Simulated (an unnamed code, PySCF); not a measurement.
System: HO, charge 0, doublet. HO (SMILES [OH], doublet).
B3LYP-D3(BJ)/def2-TZVP minimum from the unnamed code:
```
O
H 1 0.9767
```
Charge 0, spin multiplicity 2.

Quantity: enthalpy of formation at 298 K (by atomisation, with ideal-gas terms from PySCF's Hessian at B3LYP-D3(BJ)/def2-TZVP and the atoms' measured values of the G2/97 table; no spin-orbit terms), in kcal/mol. Open shells are spin-unrestricted; no spin-orbit coupling. CBS(X,Y): correlation extrapolated as X^-3, Hartree-Fock from the larger set (Q,5: extrapolated as (X+1)exp(-9√X)). A bracket is a step between two methods taken in the basis named. Functionals run without relativity, which enters their misses. '+ core + X2C': CCSD(T) terms for core correlation (cc-pwCVTZ) and scalar relativity (cc-pVTZ-DK). Full CI freezes restricted core orbitals, also for open shells; the composite that ends in it estimates full CI at the basis-set limit. Where a partner has so few electrons that a lower coupled-cluster level is exact, that level stands in.

Measured: 9.4 kcal/mol, 39.3 kJ/mol (G2/97 table in ASE (Curtiss et al.)); this older value was later revised downwards, so differences below about 1 kcal/mol don't rank the levels. The calculations lack spin-orbit terms: the oxygen atom's would raise the computed values, and that of the OH radical (a ²Π state) would nearly cancel it.

Q: How far off this value is PBE/def2-TZVPD (unnamed code), in which direction, and which of these levels come nearer: r2SCAN/def2-TZVPD, B3LYP/def2-TZVPD, PBE0/def2-TZVPD, wB97M-V/def2-TZVPD, CCSD(T)/CBS(cc-pVQZ,cc-pV5Z) + core + X2C, and the composite that adds [CCSDT(Q) - CCSD(T)]/cc-pV5Z and [FCI - CCSDT(Q)]/cc-pVDZ to it?

A: PBE gives 6.6 kcal/mol, 2.8 kcal/mol below it. Errors of the others: r2SCAN/def2-TZVPD (unnamed code) -1.2; B3LYP/def2-TZVPD (unnamed code) -0.9; PBE0/def2-TZVPD (unnamed code) 1.5; wB97M-V/def2-TZVPD (unnamed code) -0.3; CCSD(T)/CBS(cc-pVQZ,cc-pV5Z) + core + X2C (unnamed code) -0.6; CCSD(T)/CBS(cc-pVQZ,cc-pV5Z) + [CCSDT(Q) - CCSD(T)]/cc-pV5Z + [FCI - CCSDT(Q)]/cc-pVDZ + core + X2C (unnamed code) -0.7 kcal/mol. Nearer than PBE: r2SCAN/def2-TZVPD, B3LYP/def2-TZVPD, PBE0/def2-TZVPD, wB97M-V/def2-TZVPD, CCSD(T)/CBS(cc-pVQZ,cc-pV5Z) + core + X2C, CCSD(T)/CBS(cc-pVQZ,cc-pV5Z) + [CCSDT(Q) - CCSD(T)]/cc-pV5Z + [FCI - CCSDT(Q)]/cc-pVDZ + core + X2C.
